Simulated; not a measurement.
# LaAlO$_{3}$: computed property card

LaAlO₃:
Space group Pm-3m (No. 221); a = 3.7759 Å, b = 3.7759 Å, c = 3.7759 Å, α = 90.00°, β = 90.00°, γ = 90.00°

```
atom  site  symmetry       x       y       z
----  ----  --------  ------  ------  ------
La      1b      m-3m  0.5000  0.5000  0.5000
Al      1a      m-3m  0.0000  0.0000  0.0000
O       3d    4/mm.m  0.0000  0.0000  0.5000
```

Space group Pm-3m (No. 221), cubic perovskite; conventional cell a = b = c = 3.7759 Å, α = β = γ = 90.00°.

Method: the unnamed program at the HSE06 level (PAW). The cell and atoms are relaxed at this level. Other levels are named where they apply.

### Cell and energy

```
Item                  Value
---------------  ----------
Volume per atom    10.77 Å³
Density          6.60 g/cm³
```

### Electronic structure

```
Property                                                                                           Value
----------------------------------------  --------------------------------------------------------------
Band gap                                                                              4.88 eV (indirect)
Valence-band maximum                                                                                at R
Conduction-band minimum                                                                             at Γ
Smallest direct gap on the standard path                                                         5.03 eV
Gap with spin–orbit coupling              4.87 eV (at the special points and the edges found without it)
```

### Mechanics

```
Quantity                             Result
----------------------------------  -------
Bulk modulus (Birch–Murnaghan fit)  213 GPa
Pressure derivative B′                  4.2
```

### Charges

```
Property                               Value
-------------  -----------------------------
Bader charges  La +2.21, Al +2.59, O -1.60 e
```

Measured values beside these (the calculation is for a static lattice, so differences also hold thermal and zero-point effects unless the basis says static lattice):

```tsv
quantity	measured	HSE06	basis and source
a (Å)	3.810	3.776	high temperature; as given in Fedwa El-Mellouhi, Edward N. Brothers, Melissa J. Lucero et al., Physical Review B (2013), arXiv:1211.6371
```

This is a known high-temperature phase of the composition, computed here at zero pressure and temperature. The HSE06 relaxation kept the symmetry of its start; whether a distortion lowers the energy is not shown. The hybrid was solved on a coarse mesh, the path and, where they were found, the r²SCAN edge points; its band edges are the extreme levels among these. Scalar-relativistic: spin–orbit coupling is off unless named, which matters more the heavier the elements.

Potentials: the earlier of the program's two PAW sets. The files were generated under PBE; for other functionals the program regenerates the frozen cores, and for LDA and PBEsol the local potential too.
